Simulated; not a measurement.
# BNHS (quartet): one geometry, many settings at distance B1–S2 = 3.760 Å

What do other methods and options give for BNHS (quartet) at this geometry, and how long do they take?

Method: the settings change from run to run; program: unnamed code, Gaussian basis.

42 further runs of the same task are left out: 5 for a known fault of the program, 1 for a mislabelled method, 29 that didn't finish, 7 set aside as unsound or not needed.

## 1. What is computed

The geometry derives from a PBE0/def2-TZVP stationary point (not a proven minimum). One bond is set to the value named and the two fragments are kept rigid.

4 atoms, charge 0, spin multiplicity 4.

Atoms are counted from 1 here; the program's logs count them from 0.

Bond lengths: S2–N3 1.651 Å, N3–H4 1.029 Å. Angles: S2–N3–H4 104.0°.

## 2. HF/6-31G*

in.yaml reads:

```yaml
crystal:
  periodic: [false, false, false]
  atoms:
    - {symbol: B, position_ang: [0.000000, -1.669024, 2.772058]}
    - {symbol: S, position_ang: [0.000000, 0.658576, -0.180886]}
    - {symbol: N, position_ang: [0.000000, -0.251405, -1.558772]}
    - {symbol: H, position_ang: [0.000000, 0.444406, -2.316963]}
basis:
  gaussian: {orbitals: "6-31G*"}
magnetization: {spin_polarized: true, initial_magnetization: 3}
hamiltonian: {xc: hf}
output: {orbitals: {seedname: orbitals}}
```

The run is started by

```bash
> dft run in.yaml --threads 1 --pin off --events-out ev --progress --plain --max-ram 2393MiB
```

The log of the run:

```text
Functional definition: HF
  name "HF"
  cite "Fock, Z. Phys. 61, 126 (1930) doi:10.1007/BF01340294"
  parent pbe
  exchange = exact_x
  correlation = 0
479 factors; integrals over basis functions are off by at most 6.0e-4 eV
mean field evaluation 1: about -12976.5538 eV, gradient 1.7e1 eV
mean field evaluation 2: about -12976.6082 eV, gradient 1.7e1 eV
mean field evaluation 4: about -12979.3556 eV, gradient 3.4e0 eV
mean field evaluation 8: about -12979.6864 eV, gradient 8.3e-1 eV
mean field evaluation 16: about -12979.7341 eV, gradient 4.5e-5 eV
mean field evaluation 32: about -12979.7307 eV, gradient 2.9e-2 eV
mean field evaluation 64: about -12979.7142 eV, gradient 4.3e-2 eV
mean field evaluation 96: about -12978.3005 eV, gradient 6.1e0 eV
mean field evaluation 128: about -12971.8030 eV, gradient 9.0e0 eV
mean field evaluation 160: about -12975.9043 eV, gradient 1.3e1 eV
mean field evaluation 192: about -12979.6923 eV, gradient 6.1e-2 eV
mean field evaluation 224: about -12979.7323 eV, gradient 7.8e-2 eV
mean field evaluation 256: about -12979.7340 eV, gradient 5.1e-3 eV
mean field -12979.73411197 eV, -476.9964306350 hartree, gradient 5.8e-6 eV, S^2 3.780031; 4 other end points of the search recorded, 0 dependent functions left out
reference -12979.73411197 eV, -476.9964306350 hartree; 16, 13 occupied and 35, 38 virtual orbitals, 479 factors
Total energy: -12979.73411197 eV, -476.9964306350 hartree
```

It took 15 s on 1 thread of AMD EPYC, shared host.

From the report: ⟨S²⟩ of the determinant 3.780 (pure quartet: 3.75).

## 3. BCCD on UHF/STO-3G

in.yaml, as its differences from that of step 2:

```diff
@@ -8,5 +8,5 @@
 basis:
-  gaussian: {orbitals: "6-31G*"}
+  gaussian: {orbitals: STO-3G}
 magnetization: {spin_polarized: true, initial_magnetization: 3}
-hamiltonian: {xc: hf}
-output: {orbitals: {seedname: orbitals}}
+hamiltonian: {pseudopotentials: {relativity: none}}
+correlation: {method: bccd, electrons: outside_noble_gas}
```

Launched as before.

The log of the run:

```text
Functional definition: HF
  name "HF"
  cite "Fock, Z. Phys. 61, 126 (1930) doi:10.1007/BF01340294"
  parent pbe
  exchange = exact_x
  correlation = 0
232 factors; integrals over basis functions are off by at most 3.0e-5 eV
mean field evaluation 1: about -12831.2110 eV, gradient 7.3e0 eV
mean field evaluation 2: about -12831.2613 eV, gradient 7.3e0 eV
mean field evaluation 4: about -12831.9515 eV, gradient 2.2e0 eV
mean field evaluation 8: about -12832.3138 eV, gradient 1.7e-1 eV
mean field evaluation 16: about -12832.3135 eV, gradient 2.0e-5 eV
mean field evaluation 32: about -12832.3147 eV, gradient 6.6e-4 eV
mean field evaluation 64: about -12832.3135 eV, gradient 1.2e-5 eV
mean field evaluation 96: about -12832.3135 eV, gradient 1.6e-3 eV
mean field evaluation 128: about -12832.3147 eV, gradient 2.1e-2 eV
mean field evaluation 160: about -12832.3129 eV, gradient 4.8e-3 eV
mean field evaluation 192: about -12832.3115 eV, gradient 2.5e-2 eV
mean field evaluation 224: about -12830.1809 eV, gradient 3.9e-2 eV
mean field evaluation 256: about -12832.3097 eV, gradient 1.2e-1 eV
mean field evaluation 288: about -12830.8938 eV, gradient 4.3e-2 eV
mean field evaluation 320: about -12830.8628 eV, gradient 9.7e-5 eV
mean field evaluation 352: about -12830.2637 eV, gradient 3.3e-2 eV
mean field evaluation 384: about -12829.7422 eV, gradient 4.9e0 eV
mean field evaluation 416: about -12830.2021 eV, gradient 1.6e-2 eV
mean field evaluation 448: about -12828.5250 eV, gradient 3.0e0 eV
mean field evaluation 480: about -12828.6652 eV, gradient 5.1e-1 eV
mean field evaluation 512: about -12832.3058 eV, gradient 3.4e-1 eV
mean field evaluation 544: about -12830.9009 eV, gradient 1.1e-2 eV
mean field evaluation 576: about -12830.2078 eV, gradient 1.4e-1 eV
mean field evaluation 608: about -12829.7210 eV, gradient 2.9e0 eV
mean field evaluation 640: about -12830.1779 eV, gradient 3.2e-1 eV
mean field evaluation 672: about -12829.0272 eV, gradient 5.2e-3 eV
mean field evaluation 704: about -12828.9820 eV, gradient 1.1e-1 eV
mean field evaluation 736: about -12825.5966 eV, gradient 8.7e0 eV
mean field evaluation 768: about -12828.6782 eV, gradient 7.3e-3 eV
mean field evaluation 800: about -12832.3135 eV, gradient 1.3e-6 eV
mean field evaluation 832: about -12832.3096 eV, gradient 2.4e-3 eV
mean field evaluation 864: about -12830.8543 eV, gradient 7.3e-1 eV
mean field evaluation 896: about -12830.2556 eV, gradient 1.2e-2 eV
mean field evaluation 928: about -12830.2067 eV, gradient 6.0e-3 eV
mean field evaluation 960: about -12830.1903 eV, gradient 5.6e-3 eV
mean field evaluation 992: about -12828.6736 eV, gradient 2.4e-1 eV
mean field evaluation 1024: about -12828.6767 eV, gradient 2.4e-1 eV
mean field evaluation 1056: about -12831.3190 eV, gradient 3.2e0 eV
mean field evaluation 1088: about -12830.9058 eV, gradient 3.9e-3 eV
mean field evaluation 1120: about -12830.1862 eV, gradient 1.7e-2 eV
mean field evaluation 1152: about -12832.3097 eV, gradient 3.1e-3 eV
mean field evaluation 1184: about -12832.3135 eV, gradient 3.8e-3 eV
mean field evaluation 1216: about -12830.2577 eV, gradient 7.3e-3 eV
mean field evaluation 1248: about -12832.1523 eV, gradient 1.2e0 eV
mean field evaluation 1280: about -12830.2573 eV, gradient 4.7e-4 eV
mean field -12832.31473367 eV, -471.5788684071 hartree, gradient 7.8e-7 eV, S^2 3.755555; 36 other end points of the search recorded, 0 dependent functions left out
determinant -12832.31473367 eV, -471.5788684071 hartree, with singles and doubles -12835.52817331 eV, -471.6969601358 hartree
determinant -12832.31348144 eV, -471.5788223885 hartree, with singles and doubles -12835.52691571 eV, -471.6969139198 hartree
determinant -12832.30961400 eV, -471.5786802626 hartree, with singles and doubles -12835.51825752 eV, -471.6965957373 hartree
determinant -12832.30956380 eV, -471.5786784180 hartree, with singles and doubles -12835.51823871 eV, -471.6965950458 hartree
determinant -12832.30955254 eV, -471.5786780042 hartree, with singles and doubles -12835.51829078 eV, -471.6965969594 hartree
determinant -12830.90581454 eV, -471.5270915842 hartree, with singles and doubles -12833.40724274 eV, -471.6190173747 hartree
determinant -12830.90097208 eV, -471.5269136269 hartree, with singles and doubles -12833.40288149 eV, -471.6188571019 hartree
determinant -12830.86276822 eV, -471.5255096608 hartree, with singles and doubles -12833.36584664 eV, -471.6174960964 hartree
determinant -12830.29638996 eV, -471.5046956438 hartree, with singles and doubles -12833.00308966 eV, -471.6041650233 hartree
determinant -12830.29634048 eV, -471.5046938255 hartree, with singles and doubles -12833.00309221 eV, -471.6041651167 hartree
determinant -12830.25732982 eV, -471.5032602102 hartree, with singles and doubles -12832.96667801 eV, -471.6028269197 hartree
determinant -12830.25557226 eV, -471.5031956210 hartree, with singles and doubles -12832.96652629 eV, -471.6028213439 hartree
determinant -12830.25256248 eV, -471.5030850137 hartree, with singles and doubles -12832.96205584 eV, -471.6026570580 hartree
determinant -12830.25051206 eV, -471.5030096621 hartree, with singles and doubles -12832.96188740 eV, -471.6026508679 hartree
determinant -12830.20723744 eV, -471.5014193491 hartree, with singles and doubles -12832.18755308 eV, -471.5741946067 hartree
determinant -12830.20591844 eV, -471.5013708768 hartree, with singles and doubles -12832.18578907 eV, -471.5741297805 hartree
determinant -12830.18983731 eV, -471.5007799060 hartree, with singles and doubles -12832.17839193 eV, -471.5738579404 hartree
determinant -12830.18624798 eV, -471.5006480007 hartree, with singles and doubles -12832.17513891 eV, -471.5737383942 hartree
determinant -12830.18229667 eV, -471.5005027927 hartree, with singles and doubles -12832.16573308 eV, -471.5733927362 hartree
determinant -12830.18096488 eV, -471.5004538504 hartree, with singles and doubles -12832.16396918 eV, -471.5733279142 hartree
determinant -12829.02727701 eV, -471.4580566031 hartree, with singles and doubles -12833.01612830 eV, -471.6046441844 hartree
determinant -12828.98710929 eV, -471.4565804668 hartree, with singles and doubles -12832.97506115 eV, -471.6031349942 hartree
determinant -12828.98250641 eV, -471.4564113140 hartree, with singles and doubles -12832.97034087 eV, -471.6029615273 hartree
determinant -12832.31473367 eV, -471.5788684071 hartree, with singles and doubles -12835.53007159 eV, -471.6970298962 hartree
determinant -12832.31348144 eV, -471.5788223885 hartree, with singles and doubles -12835.52881311 eV, -471.6969836480 hartree
determinant -12832.30961400 eV, -471.5786802626 hartree, with singles and doubles -12835.52007868 eV, -471.6966626635 hartree
determinant -12832.30956380 eV, -471.5786784180 hartree, with singles and doubles -12835.52009541 eV, -471.6966632784 hartree
determinant -12832.30955254 eV, -471.5786780042 hartree, with singles and doubles -12835.52010827 eV, -471.6966637508 hartree
7 core orbitals not correlated: weight in the atoms' cores, before any rotation towards them, 1.000 or more for the frozen orbitals, at most 0.000 for the correlated occupied ones
reference -12832.31473367 eV, -471.5788684071 hartree; 9, 6 occupied and 4, 7 virtual orbitals, 232 factors
second order -1.91386265 eV of doubles, -0.00000000 eV of singles
cycle   1  -3.21532103 eV  change    1.7e-5 eV  update   3.0e-2
cycle   2  -3.19486223 eV  change    2.0e-2 eV  update   9.6e-3
cycle   3  -3.18610075 eV  change    8.8e-3 eV  update   5.2e-3
cycle   4  -3.18422959 eV  change    1.9e-3 eV  update   2.4e-3
cycle   5  -3.18425903 eV  change   -2.9e-5 eV  update   1.1e-3
cycle   6  -3.18454956 eV  change   -2.9e-4 eV  update   5.5e-4
cycle   7  -3.18476558 eV  change   -2.2e-4 eV  update   2.8e-4
cycle   8  -3.18481841 eV  change   -5.3e-5 eV  update   1.3e-4
cycle   9  -3.18484508 eV  change   -2.7e-5 eV  update   5.4e-5
cycle  10  -3.18486014 eV  change   -1.5e-5 eV  update   2.4e-5
cycle  11  -3.18486286 eV  change   -2.7e-6 eV  update   1.0e-5
Total energy: -12835.49959653 eV, -471.6959099585 hartree
```

Wall time 32 s (1 thread of AMD EPYC, shared host).

From the report: ⟨S²⟩ of the determinant 3.756 (pure quartet: 3.75); correlation -3.1849 eV; largest double amplitude 0.13.

(Continued in part 2 of 2.)
